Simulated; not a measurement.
# The cluster GaAs₂−: geometry, orbitals and charge

What does the cluster GaAs₂− look like as a singlet, and where do its frontier electrons sit?

Method: RKS PBE0-D4/def2-TZVPD; program: unnamed code, Gaussian basis.

The runs, in order: a search for the lowest solution at PBE0-D4/def2-SVP; a single point at PBE0-D4/def2-TZVPD.

**1. The geometry**

The geometry is that of the singlet, from an earlier relaxation (PBE-D4/def2-TZVPD). At that level it is the lowest of the isomers that a small search found.

3 atoms, charge -1, spin multiplicity 1.

Atoms are counted from 1 here; the program's logs count them from 0.

Bond lengths: Ga1–As2 2.588 Å, Ga1–As3 2.588 Å, As2–As3 2.295 Å. Angles: As2–Ga1–As3 52.6°, Ga1–As2–As3 63.7°, Ga1–As3–As2 63.7°.

The ion is computed in the gas phase, without counter-ions or solvent.

Bonds by kind at the end (by distance):

```
 bond  count  shortest (Å)  longest (Å)
As–Ga      2         2.588        2.588
As–As      1         2.295        2.295
```

**2. Searching for the lowest solution, PBE0-D4/def2-SVP**

start.molden holds the orbitals of an earlier run on this state, given as this run's starting guess.

Input file in.yaml:

```yaml
crystal:
  periodic: [false, false, false]
  atoms:
    - {symbol: Ga, position_ang: [0.304004, -1.198205, 0.929638]}
    - {symbol: As, position_ang: [0.138655, 1.324768, 0.375473]}
    - {symbol: As, position_ang: [-0.442659, -0.126563, -1.305111]}
basis:
  gaussian: {orbitals: def2-SVP, initial_orbitals: start.molden}
total_charge: -1
hamiltonian: {xc: pbe0, dispersion: d4}
output: {orbitals: {seedname: orbitals}}
```

Launch:

```console
$ dft run in.yaml --threads 4 --pin off --events-out ev --progress --plain --max-ram 3916MiB
```

What it wrote:

```text
Functional definition: PBE0
  name "PBE0"
  cite "Adamo & Barone, J. Chem. Phys. 110, 6158 (1999) doi:10.1063/1.478522"
  cite "Perdew, Burke & Ernzerhof, Phys. Rev. Lett. 77, 3865 (1996) doi:10.1103/PhysRevLett.77.3865"
  parent pbe
  parameter a = 0.25
  parameter kappa = 0.804
  parameter beta = 0.06672455060314922
  exchange = (1 - a)*pbe_x(kappa = kappa, mu = beta*pi^2/3) + a*exact_x
  correlation = pbe_c(beta = beta)
948 factors; integrals over basis functions are off by at most 7.2e-4 eV
mean field evaluation 1: about -174019.3790 eV, gradient 8.8e0 eV
mean field evaluation 2: about -174019.5244 eV, gradient 2.1e-1 eV
mean field evaluation 4: about -174019.5339 eV, gradient 3.5e-4 eV
mean field evaluation 8: about -174018.6553 eV, gradient 2.4e1 eV
mean field evaluation 16: about -174019.5339 eV, gradient 2.6e-2 eV
mean field -174019.53386032 eV, -6395.0999146902 hartree, gradient 2.5e-5 eV, S^2 0.000000; 1 other end points of the search recorded, 0 dependent functions left out
reference -174019.53387976 eV, -6395.0999154046 hartree; 49, 49 occupied and 47, 47 virtual orbitals, 948 factors
Total energy: -174019.64496758 eV, -6395.1039978067 hartree
```

It took 1.2 s on 4 threads of Arm Neoverse V2, shared host.

HOMO -0.10 eV, LUMO 2.18 eV.

**3. Single point, PBE0-D4/def2-TZVPD**

in.yaml, as its differences from that of step 2:

```diff
@@ -7,5 +7,6 @@
 basis:
-  gaussian: {orbitals: def2-SVP, initial_orbitals: start.molden}
+  gaussian: {orbitals: def2-TZVPD, initial_orbitals: start.molden}
 total_charge: -1
 hamiltonian: {xc: pbe0, dispersion: d4}
-output: {orbitals: {seedname: orbitals}}
+scf: {omitted_lower_state_checks: [starts]}
+output: {forces: true, orbitals: {seedname: orbitals}}
```

Same command.

What it wrote:

```text
Functional definition: PBE0
  name "PBE0"
  cite "Adamo & Barone, J. Chem. Phys. 110, 6158 (1999) doi:10.1063/1.478522"
  cite "Perdew, Burke & Ernzerhof, Phys. Rev. Lett. 77, 3865 (1996) doi:10.1103/PhysRevLett.77.3865"
  parent pbe
  parameter a = 0.25
  parameter kappa = 0.804
  parameter beta = 0.06672455060314922
  exchange = (1 - a)*pbe_x(kappa = kappa, mu = beta*pi^2/3) + a*exact_x
  correlation = pbe_c(beta = beta)
these checks for a lower state are left out or cut short: starts
1298 factors; their error is unknown
mean field evaluation 1: about -174039.4884 eV, gradient 1.8e2 eV
mean field evaluation 2: about -174040.7019 eV, gradient 3.0e0 eV
mean field evaluation 4: about -174041.4266 eV, gradient 5.7e-1 eV
mean field evaluation 8: about -174041.4269 eV, gradient 1.4e-5 eV
mean field -174041.42687324 eV, -6395.9044680756 hartree, gradient 1.4e-5 eV, S^2 0.000000; 0 other end points of the search recorded, 0 dependent functions left out
the calculation of the forces begins
reference -174041.42689895 eV, -6395.9044690201 hartree; 49, 49 occupied and 113, 113 virtual orbitals, 1298 factors
Total energy: -174041.53798677 eV, -6395.9085514222 hartree
Atom 0 at     0.304004    -1.198205     0.929638 Å, force    -0.054139     0.213253    -0.165554 eV/Å
Atom 1 at     0.138655     1.324768     0.375473 Å, force    -0.100774    -0.425703    -0.286824 eV/Å
Atom 2 at    -0.442659    -0.126563    -1.305111 Å, force     0.154914     0.212450     0.452378 eV/Å
Dipole moment:    -0.019463     0.076737    -0.059519 e Å
Checks for a lower state left out: starts
```

Run time: 3.1 s. Hardware: 4 threads of Arm Neoverse V2, shared host.

From the report: HOMO -0.38 eV, LUMO 1.81 eV.

Mulliken charges, from this run's orbitals:

```
atom  value (e)
 Ga1      -0.32
 As2      -0.34
 As3      -0.34
```

Largest Mayer bond orders: As2–As3 1.85; Ga1–As2 1.05; Ga1–As3 1.05.

**4. Outcome**

| quantity | value |
| --- | --- |
| point group | C2v |
| commonest bond | As–Ga, 2 of mean length 2.588 Å |
| HOMO, LUMO at PBE0-D4/def2-TZVPD | -0.38, 1.81 eV |

In words: No usable vibrations, so a minimum isn't proven. Whether this spin is the lowest isn't tested here.
